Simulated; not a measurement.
**NaO+ (singlet): one geometry, many settings at distance O1–Na2 = 6.651 Å**

Aim: run NaO+ (singlet) at one geometry under a spread of methods and options, and see what each costs and gives.

Program: an electronic-structure code, Gaussian basis. Level of theory: the settings change from run to run. These are calculated values, not measurements.

69 further runs of the same task are left out: 45 for a known fault of the program, 18 that didn't finish, 6 set aside as unsound or not needed. Runs told in other sessions of the task aren't counted.

**1. The system**

The geometry derives from a PBE0/def2-TZVP stationary point (not a proven minimum). One bond is set to the value named and the two fragments are kept rigid.

2 atoms, charge 1, spin multiplicity 1.

Atoms are counted from 1 here; the program's logs count them from 0.

No contacts short enough for the rule that draws bonds.

**2. BCCD(T) on UHF/cc-pVTZ-DK**

in.yaml reads:

```yaml
crystal:
  periodic: [false, false, false]
  atoms:
    - {symbol: O, position_ang: [0.000000, 0.000000, 0.000000]}
    - {symbol: Na, position_ang: [0.000000, 0.000000, 6.651000]}
basis:
  gaussian: {orbitals: cc-pVTZ-DK}
total_charge: 1
magnetization: {spin_polarized: true, initial_magnetization: 0}
correlation: {method: bccd_t, electrons: outside_noble_gas}
scf: {lower_state_search: off}
```

Run with:

```bash
> dft run in.yaml --threads 1 --pin off --events-out ev --progress --plain --max-ram 2393MiB
```

Standard output, cut to the lines that bear on the results:

```text
Functional definition: HF
  name "HF"
  cite "Fock, Z. Phys. 61, 126 (1930) doi:10.1007/BF01340294"
  parent pbe
[...]
381 factors; integrals over basis functions are off by at most 4.7e-4 eV
[...]
mean field -6438.79853152 eV, -236.6214816589 hartree, gradient 5.2e-6 eV, S^2 0.000000; 0 other end points of the search recorded, 0 dependent functions left out
6 core orbitals not correlated: weight in the atoms' cores, before any rotation towards them, 1.000 or more for the frozen orbitals, at most 0.000 for the correlated occupied ones
reference -6438.79853152 eV, -236.6214816589 hartree; 3, 3 occupied and 55, 55 virtual orbitals, 381 factors
second order -4.48031332 eV of doubles, -0.00000000 eV of singles
cycle   1  -4.93173478 eV  change   -4.5e-1 eV  update   4.7e-2
[...]
cycle  17  -5.38999673 eV  change    3.2e-6 eV  update   9.3e-7
perturbative correction -0.27707509 eV, -0.0101823216 hartree
Total energy: -6444.46560333 eV, -236.8297427068 hartree
Relativity: scalar
Checks for a lower state left out: stability, starts, cluster_reference, orbital_swaps, neighbouring_geometries, increment
```

Wall time 1.6 s (1 thread of Arm Neoverse V1, shared host).

From the report: ⟨S²⟩ of the determinant 0.000 (pure singlet: 0.00); correlation -5.6671 eV; largest double amplitude 0.25.

**3. BCCD(T) on RHF/cc-pVDZ**

in.yaml reads:

```yaml
crystal:
  periodic: [false, false, false]
  atoms:
    - {symbol: O, position_ang: [0.000000, 0.000000, 0.000000]}
    - {symbol: Na, position_ang: [0.000000, 0.000000, 6.651000]}
basis:
  gaussian: {orbitals: cc-pVDZ}
total_charge: 1
magnetization: {spin_polarized: false}
correlation: {method: bccd_t, electrons: outside_noble_gas}
accuracy: high
```

Launched as before.

Standard output, cut to the lines that bear on the results:

```text
Functional definition: HF
  name "HF"
  cite "Fock, Z. Phys. 61, 126 (1930) doi:10.1007/BF01340294"
  parent pbe
[...]
519 factors; integrals over basis functions are off by at most 3.0e-9 eV
[...]
mean field -6431.05558529 eV, -236.3369336334 hartree, gradient 8.3e-9 eV, S^2 0.000000; 8 other end points of the search recorded, 0 dependent functions left out; unrestricted orbitals would lower it
[...]
determinant -6431.05558529 eV, -236.3369336334 hartree, with singles and doubles -6435.23832339 eV, -236.4906464234 hartree
determinant -6431.01995276 eV, -236.3356241620 hartree, with singles and doubles -6435.20920657 eV, -236.4895763999 hartree
determinant -6431.05558529 eV, -236.3369336334 hartree, with singles and doubles -6435.24392558 eV, -236.4908523000 hartree
determinant -6431.01995276 eV, -236.3356241620 hartree, with singles and doubles -6435.21514875 eV, -236.4897947710 hartree
unrestricted determinant -6433.49599847 eV, -236.4266171636 hartree, S^2 1.0052
6 core orbitals not correlated: weight in the atoms' cores, before any rotation towards them, 1.000 or more for the frozen orbitals, at most 0.000 for the correlated occupied ones
reference -6431.05558529 eV, -236.3369336334 hartree; 3, 3 occupied and 23, 23 virtual orbitals, 519 factors
second order -3.24060568 eV of doubles, -0.00000000 eV of singles
cycle   1  -4.18806560 eV  change    2.7e-4 eV  update   1.9e-4
[...]
cycle  22  -4.18795255 eV  change  -4.1e-14 eV  update  2.6e-10
perturbative correction -0.20009177 eV, -0.0073532368 hartree
Total energy: -6435.44362960 eV, -236.4981912876 hartree
```

Wall time 0.99 s (1 thread of Arm Neoverse V1, shared host).

From the report: correlation -4.3880 eV; largest double amplitude 0.30.

**4. CCSD on UHF/cc-pVDZ**

in.yaml, as its differences from that of step 3:

```diff
@@ -8,4 +8,3 @@
 total_charge: 1
-magnetization: {spin_polarized: false}
-correlation: {method: bccd_t, electrons: outside_noble_gas}
-accuracy: high
+magnetization: {spin_polarized: true, initial_magnetization: 0}
+correlation: {method: ccsd, electrons: outside_noble_gas}
```

Launched as before.

Standard output, cut to the lines that bear on the results:

```text
Functional definition: HF
  name "HF"
  cite "Fock, Z. Phys. 61, 126 (1930) doi:10.1007/BF01340294"
  parent pbe
[...]
294 factors; integrals over basis functions are off by at most 2.6e-4 eV
[...]
mean field -6433.49599827 eV, -236.4266171561 hartree, gradient 1.3e-8 eV, S^2 1.005239; 13 other end points of the search recorded, 0 dependent functions left out
determinant -6433.49599827 eV, -236.4266171561 hartree, with singles and doubles -6437.02516252 eV, -236.5563115502 hartree
determinant -6433.47610663 eV, -236.4258861519 hartree, with singles and doubles -6437.00378790 eV, -236.5555260475 hartree
determinant -6431.05558532 eV, -236.3369336344 hartree, with singles and doubles -6435.23772962 eV, -236.4906246028 hartree
determinant -6431.01995285 eV, -236.3356241654 hartree, with singles and doubles -6435.20859123 eV, -236.4895537865 hartree
determinant -6433.49599827 eV, -236.4266171561 hartree, with singles and doubles -6437.04624971 eV, -236.5570864903 hartree
determinant -6433.47610663 eV, -236.4258861519 hartree, with singles and doubles -6437.02445836 eV, -236.5562856728 hartree
6 core orbitals not correlated: weight in the atoms' cores, before any rotation towards them, 1.000 or more for the frozen orbitals, at most 0.000 for the correlated occupied ones
reference -6433.49599827 eV, -236.4266171561 hartree; 3, 3 occupied and 23, 23 virtual orbitals, 294 factors
second order -2.72978705 eV of doubles, -0.00000000 eV of singles
cycle   1  -3.55025281 eV  change   -1.4e-6 eV  update   2.3e-6
WARN: the results are in doubt because among natural orbitals full CI differs from the method by +1.914 eV
Total energy: -6437.04625108 eV, -236.5570865405 hartree
In doubt: among natural orbitals full CI differs from the method by +1.914 eV
```

Run time: 1.2 s. Hardware: 1 thread of Arm Neoverse V1, shared host.

From the report: ⟨S²⟩ of the determinant 1.005 (pure singlet: 0.00); correlation -3.5503 eV; T1 0.003; largest double amplitude 0.38. The determinant of CCSD (⟨S²⟩ 1.01) is far from a pure spin state, so its energy mixes those of several spin states; that is harmless only where they are near-degenerate. The program marks this result as in doubt; its last lines say why.

**5. BCCD on RHF/cc-pVDZ**

in.yaml, as its differences from that of step 4:

```diff
@@ -8,3 +8,4 @@
 total_charge: 1
-magnetization: {spin_polarized: true, initial_magnetization: 0}
-correlation: {method: ccsd, electrons: outside_noble_gas}
+magnetization: {spin_polarized: false}
+correlation: {method: bccd, electrons: outside_noble_gas}
+output: {forces: true}
```

Same command.

Standard output, cut to the lines that bear on the results:

```text
Functional definition: HF
  name "HF"
  cite "Fock, Z. Phys. 61, 126 (1930) doi:10.1007/BF01340294"
  parent pbe
[...]
294 factors; integrals over basis functions are off by at most 2.6e-4 eV
[...]
mean field -6431.05558532 eV, -236.3369336344 hartree, gradient 6.2e-7 eV, S^2 0.000000; 8 other end points of the search recorded, 0 dependent functions left out; unrestricted orbitals would lower it
[...]
determinant -6431.05558532 eV, -236.3369336344 hartree, with singles and doubles -6435.23831905 eV, -236.4906462639 hartree
determinant -6431.01995285 eV, -236.3356241654 hartree, with singles and doubles -6435.20920939 eV, -236.4895765034 hartree
determinant -6431.05558532 eV, -236.3369336344 hartree, with singles and doubles -6435.24392062 eV, -236.4908521179 hartree
determinant -6431.01995285 eV, -236.3356241654 hartree, with singles and doubles -6435.21514250 eV, -236.4897945414 hartree
unrestricted determinant -6433.49599818 eV, -236.4266171530 hartree, S^2 1.0052
6 core orbitals not correlated: weight in the atoms' cores, before any rotation towards them, 1.000 or more for the frozen orbitals, at most 0.000 for the correlated occupied ones
reference -6431.05558532 eV, -236.3369336344 hartree; 3, 3 occupied and 23, 23 virtual orbitals, 294 factors
second order -3.24059471 eV of doubles, -0.00000000 eV of singles
cycle   1  -4.18806065 eV  change    2.7e-4 eV  update   1.9e-4
[...]
cycle   9  -4.18794852 eV  change    4.0e-8 eV  update   1.2e-8
[...]
Total energy: -6435.24353384 eV, -236.4908379039 hartree
Atom 0 at     0.000000     0.000000     0.000000 Å, force    -0.000000     0.000000     0.009741 eV/Å
Atom 1 at     0.000000     0.000000     6.651000 Å, force     0.000000    -0.000000    -0.009741 eV/Å
Dipole moment:    -0.000000    -0.000000     2.792253 e Å
```

Run time: 0.99 s. Hardware: 1 thread of Arm Neoverse V1, shared host.

From the report: correlation -4.1879 eV; largest double amplitude 0.30.

**6. CCSD(T) on UHF/cc-pVDZ**

in.yaml reads:

```yaml
crystal:
  periodic: [false, false, false]
  atoms:
    - {symbol: O, position_ang: [0.000000, 0.000000, 0.000000]}
    - {symbol: Na, position_ang: [0.000000, 0.000000, 6.651000]}
basis:
  gaussian: {orbitals: cc-pVDZ}
total_charge: 1
magnetization: {spin_polarized: true, initial_magnetization: 0}
correlation: {method: ccsd_t, electrons: outside_noble_gas}
scf: {lower_state_search: full}
```

Same command.

Standard output, cut to the lines that bear on the results:

```text
Functional definition: HF
  name "HF"
  cite "Fock, Z. Phys. 61, 126 (1930) doi:10.1007/BF01340294"
  parent pbe
[...]
294 factors; integrals over basis functions are off by at most 2.6e-4 eV
[...]
mean field -6433.49599827 eV, -236.4266171561 hartree, gradient 1.3e-8 eV, S^2 1.005239; 15 other end points of the search recorded, 0 dependent functions left out
determinant -6433.49599827 eV, -236.4266171561 hartree, with singles and doubles -6437.02516252 eV, -236.5563115502 hartree
determinant -6433.47610663 eV, -236.4258861519 hartree, with singles and doubles -6437.00378790 eV, -236.5555260475 hartree
determinant -6431.05558532 eV, -236.3369336344 hartree, with singles and doubles -6435.23772962 eV, -236.4906246028 hartree
determinant -6431.01995285 eV, -236.3356241654 hartree, with singles and doubles -6435.20859123 eV, -236.4895537865 hartree
determinant -6433.49599827 eV, -236.4266171561 hartree, with singles and doubles -6437.04624971 eV, -236.5570864903 hartree
determinant -6433.47610663 eV, -236.4258861519 hartree, with singles and doubles -6437.02445836 eV, -236.5562856728 hartree
6 core orbitals not correlated: weight in the atoms' cores, before any rotation towards them, 1.000 or more for the frozen orbitals, at most 0.000 for the correlated occupied ones
reference -6433.49599827 eV, -236.4266171561 hartree; 3, 3 occupied and 23, 23 virtual orbitals, 294 factors
second order -2.72978705 eV of doubles, -0.00000000 eV of singles
cycle   1  -3.55025281 eV  change   -1.4e-6 eV  update   2.3e-6
perturbative correction -0.28819255 eV, -0.0105908807 hartree
WARN: the results are in doubt because among natural orbitals full CI differs from the method by +2.212 eV
Total energy: -6437.33444363 eV, -236.5676774212 hartree
In doubt: among natural orbitals full CI differs from the method by +2.212 eV
```

Wall time 1.3 s (1 thread of Arm Neoverse V1, shared host).

From the report: ⟨S²⟩ of the determinant 1.005 (pure singlet: 0.00); correlation -3.8384 eV; T1 0.003; largest double amplitude 0.38. The determinant of CCSD(T) (⟨S²⟩ 1.01) is far from a pure spin state, so its energy mixes those of several spin states; high orders of coupled cluster remove much of that, low ones don't. The program marks this result as in doubt; its last lines say why.

[end of part 1 of 2]
